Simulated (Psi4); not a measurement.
**C2H4O (SMILES C1CO1), step by step**

Wanted: a geometry optimisation (wB97X-D/cc-pVDZ), then the harmonic vibrations of C2H4O. 

Program for the calculation: Psi4 1.11.

**What was measured.**

NIST CCCBDB quotes, for the gas: dipole moment 1.89 D.

The results are compared with them further down.

### Step 1. The molecule

C2H4O: 7 atoms, total charge 0, spin state singlet. SMILES: `C1CO1`. Geometry: relaxed at PBE0-D4/def2-TZVP. The run starts from this shape.

Bond lengths: C1–C2 1.458 Å, C1–O3 1.416 Å, C2–O3 1.416 Å, C1–H4 1.087 Å, C1–H5 1.087 Å, C2–H6 1.087 Å, C2–H7 1.087 Å. Some angles: C1–C2–O3 59.0°, C2–C1–O3 59.0°, C1–O3–C2 62.0°, C1–C2–H6 119.5°, C1–C2–H7 119.5°, O3–C2–H6 115.3°, O3–C2–H7 115.3°, C2–C1–H4 119.5°, C2–C1–H5 119.5°, O3–C1–H4 115.3°.

### Step 2. A geometry optimisation at wB97X-D/cc-pVDZ (density fitting) (run 1)

The input, run.py:

```python
import numpy as np
from ase.calculators.psi4 import Psi4
from ase import Atoms
from ase.optimize import BFGS

mol = Atoms(['C', 'C', 'O', 'H', 'H', 'H', 'H'], positions=[
    [-0.604500, -0.272900, -0.303700],
    [0.650000, 0.164200, 0.297000],
    [-0.339900, 1.100600, -0.086300],
    [-0.619200, -0.584700, -1.344900],
    [-1.378400, -0.703100, 0.326900],
    [0.797000, 0.054800, 1.368500],
    [1.556200, 0.173200, -0.303300],
])
calc = Psi4(atoms=mol, method='wb97x-d', basis='cc-pVDZ', memory='1600MB', num_threads=1, charge=0, multiplicity=1, label='calc')
mol.calc = calc

opt = BFGS(mol)
done = opt.run(fmax=0.05, steps=40)
print('converged:', done)
for s, p in zip(mol.symbols, mol.positions):
    print(f'{s:2s} {p[0]:12.6f} {p[1]:12.6f} {p[2]:12.6f}')
```

Run with:

```console
python run.py
```

calc.dat:

```text
[...]
  Running in c1 symmetry.
[...]
  Nuclear repulsion =   75.398810907172006
[...]
  Multiplicity = 1
[...]
  Nalpha       = 12
  Nbeta        = 12
[...]
    Number of basis functions: 62
[...]
   @DF-RKS iter   1:  -153.66917024597291   -3.55014e-01   6.19542e-03 ADIIS/DIIS
[...]
   @DF-RKS iter  10:  -153.74474701530096   -3.43903e-12   3.03866e-09 DIIS
[...]
    Orbital Energies [Eh]
    ---------------------
    Doubly Occupied:
       1A    -19.273497     2A    -10.348662     3A    -10.348378
       4A     -1.181927     5A     -0.769209     6A     -0.726572
       7A     -0.600496     8A     -0.566623     9A     -0.481267
      10A     -0.464518    11A     -0.393949    12A     -0.352058
[...]
  @DF-RKS Final Energy:  -153.74474701530096
   => Energetics <=
    Nuclear Repulsion Energy =             75.3988109071720061
    One-Electron Energy =                -357.4962839104059640
    Two-Electron Energy =                 142.7645112702855386
    DFT Exchange-Correlation Energy =     -14.4106450456452588
    Empirical Dispersion Energy =          -0.0011402367072610
    VV10 Nonlocal Energy =                  0.0000000000000000
    Total Energy =                       -153.7447470153009590
[...]
 Multipole Moments:
 ------------------------------------------------------------------------------------
     Multipole            Electronic (a.u.)      Nuclear  (a.u.)        Total (a.u.)
 ------------------------------------------------------------------------------------
 L = 1.  Multiply by 2.5417464519 to convert [e a0] to [Debye]
 Dipole X            :         -0.5060671            0.7249873            0.2189202
 Dipole Y            :          1.6115588           -2.3087156           -0.6971568
 Dipole Z            :         -0.1157375            0.1658034            0.0500660
 Magnitude           :                                                    0.7324345
[...]
  -Total Gradient:
     Atom            X                  Y                   Z
    ------   -----------------  -----------------  -----------------
       1        0.000465493250     0.000392553669     0.000241776430
       2       -0.000597012046     0.000022510233    -0.000269366252
       3        0.000023204551    -0.000072527178     0.000001704611
       4        0.000356116701     0.000073492636    -0.000243024410
       5        0.000052205425     0.000024728206     0.000433284422
       6       -0.000342427380    -0.000113979974     0.000245106911
       7       -0.000040017574    -0.000064361721    -0.000428226900
[...]
```

On the terminal:

```text
Step     Time          Energy          fmax
BFGS:    0 hh:mm:ss    -4183.600655        0.310070
BFGS:    1 hh:mm:ss    -4183.605359        0.159648
BFGS:    2 hh:mm:ss    -4183.607568        0.065445
BFGS:    3 hh:mm:ss    -4183.607660        0.033700
converged: True
C     -0.608819    -0.270715    -0.305485
C      0.652261     0.168649     0.298334
O     -0.341094     1.104360    -0.086549
H     -0.620008    -0.588748    -1.354289
H     -1.385753    -0.708147     0.331916
H      0.799562     0.053216     1.378259
H      1.565322     0.172622    -0.307925
```

It took 27 s on 1 thread of Intel Xeon Platinum 8488C (Sapphire Rapids), shared host; peak memory 0.59 GiB.

Step by step:

| step | energy from the first frame kept (eV) | largest force (eV/Å) |
| --- | --- | --- |
| 0 | 0.0000 | 0.3101 |
| 1 | -0.0047 | 0.1596 |
| 2 | -0.0069 | 0.0654 |
| 3 | -0.0070 | 0.0337 |

After the run. Bond lengths: C1–C2 1.466 Å, C1–O3 1.418 Å, C2–O3 1.418 Å, C1–H4 1.096 Å, C1–H5 1.096 Å, C2–H6 1.096 Å, C2–H7 1.096 Å. Some angles: C1–C2–O3 58.9°, C2–C1–O3 58.9°, C1–O3–C2 62.2°, C1–C2–H6 119.3°, C1–C2–H7 119.3°, O3–C2–H6 115.5°, O3–C2–H7 115.5°, C2–C1–H4 119.3°, C2–C1–H5 119.3°, O3–C1–H4 115.5°.

### Step 3. The harmonic vibrations at wB97X-D/cc-pVDZ (density fitting) (run 2)

The input, run_ase.py:

```python
import numpy as np
from ase.calculators.psi4 import Psi4
from ase import Atoms
from ase.vibrations import Vibrations

atoms = Atoms(['C', 'C', 'O', 'H', 'H', 'H', 'H'], positions=[
    [-0.607905, -0.273632, -0.305289],
    [0.653175, 0.165733, 0.298530],
    [-0.340180, 1.101444, -0.086353],
    [-0.619094, -0.591665, -1.354093],
    [-1.384839, -0.711064, 0.332112],
    [0.800476, 0.050299, 1.378455],
    [1.566237, 0.169705, -0.307729],
])
calc = Psi4(atoms=atoms, method='wb97x-d', basis='cc-pVDZ', memory='1600MB', num_threads=1, charge=0, multiplicity=1, label='calc')
atoms.calc = calc

vib = Vibrations(atoms, delta=0.01)
vib.run()
vib.summary()
```

Run with:

```console
python run_ase.py
```

calc.dat:

```text
[...]
  Running in c1 symmetry.
[...]
  Nuclear repulsion =   75.415510173877209
[...]
  Multiplicity = 1
[...]
  Nalpha       = 12
  Nbeta        = 12
[...]
    Number of basis functions: 62
[...]
   @DF-RKS iter   1:  -153.66922105115157   -3.53428e-01   6.19246e-03 ADIIS/DIIS
[...]
   @DF-RKS iter  11:  -153.74472864175223   -5.96856e-13   2.04309e-09 DIIS
[...]
    Orbital Energies [Eh]
    ---------------------
    Doubly Occupied:
       1A    -19.273505     2A    -10.348610     3A    -10.347964
       4A     -1.181889     5A     -0.769391     6A     -0.727046
       7A     -0.600426     8A     -0.567011     9A     -0.481471
      10A     -0.464558    11A     -0.394024    12A     -0.352052
[...]
  @DF-RKS Final Energy:  -153.74472864175223
   => Energetics <=
    Nuclear Repulsion Energy =             75.4155101738772089
    One-Electron Energy =                -357.5270902747637365
    Two-Electron Energy =                 142.7800769433070514
    DFT Exchange-Correlation Energy =     -14.4120880468856054
    Empirical Dispersion Energy =          -0.0011374372871814
    VV10 Nonlocal Energy =                  0.0000000000000000
    Total Energy =                       -153.7447286417522321
[...]
 Multipole Moments:
 ------------------------------------------------------------------------------------
     Multipole            Electronic (a.u.)      Nuclear  (a.u.)        Total (a.u.)
 ------------------------------------------------------------------------------------
 L = 1.  Multiply by 2.5417464519 to convert [e a0] to [Debye]
 Dipole X            :         -0.5046044            0.7249875            0.2203831
 Dipole Y            :          1.6117440           -2.3087171           -0.6969731
 Dipole Z            :         -0.1247674            0.1743182            0.0495508
 Magnitude           :                                                    0.7326633
[...]
  -Total Gradient:
     Atom            X                  Y                   Z
    ------   -----------------  -----------------  -----------------
       1        0.000231479722     0.000408555369     0.000355802635
       2        0.002023353596     0.000162419717    -0.003137697608
       3       -0.000150539927    -0.000109926947     0.000160481987
       4        0.000364041329     0.000055046328    -0.000231054080
       5        0.000026149948     0.000038365491     0.000424896907
       6        0.000090928642    -0.000093632596     0.000034935055
       7       -0.002671395253    -0.000181456351     0.002368495580
[...]
```

The script printed:

```text
---------------------
  #    meV     cm^-1
---------------------
  0    3.9i     31.4i
  1    3.3i     26.3i
  2    0.9i      6.9i
  3    0.2       1.2
  4    1.1       8.6
  5    3.4      27.2
  6  103.6     835.8
  7  112.5     907.2
  8  114.4     923.1
  9  129.4    1043.8
 10  142.1    1146.2
 11  144.5    1165.4
 12  144.6    1166.3
 13  144.9    1169.0
 14  164.5    1326.6
 15  183.7    1481.3
 16  190.9    1539.8
 17  383.4    3092.0
 18  384.7    3102.7
 19  395.1    3186.8
 20  397.0    3202.0
---------------------
Zero-point energy: 1.570 eV
```

It took 4.4 min on 1 thread of Intel Xeon Platinum 8488C (Sapphire Rapids), shared host; peak memory 1.4 GiB.

### Step 4. Outcome

```
                                       quantity          value
run 1, wB97X-D/cc-pVDZ: total energy at the end  -153.74475 Eh
          run 1, wB97X-D/cc-pVDZ: dipole moment         1.86 D
            run 1, wB97X-D/cc-pVDZ: HOMO energy       -9.58 eV
            run 1, wB97X-D/cc-pVDZ: LUMO energy        4.16 eV
          run 1, wB97X-D/cc-pVDZ: HOMO–LUMO gap       13.74 eV
      run 1, wB97X-D/cc-pVDZ: dispersion energy   -2.99 kJ/mol
```

In words: The optimisation (run 1, wB97X-D/cc-pVDZ) took 3 steps and changed the energy by -0.007 eV. The measured dipole moment is 1.89 D (NIST CCCBDB); the computed value is 0.03 D (1.5 %) too low.
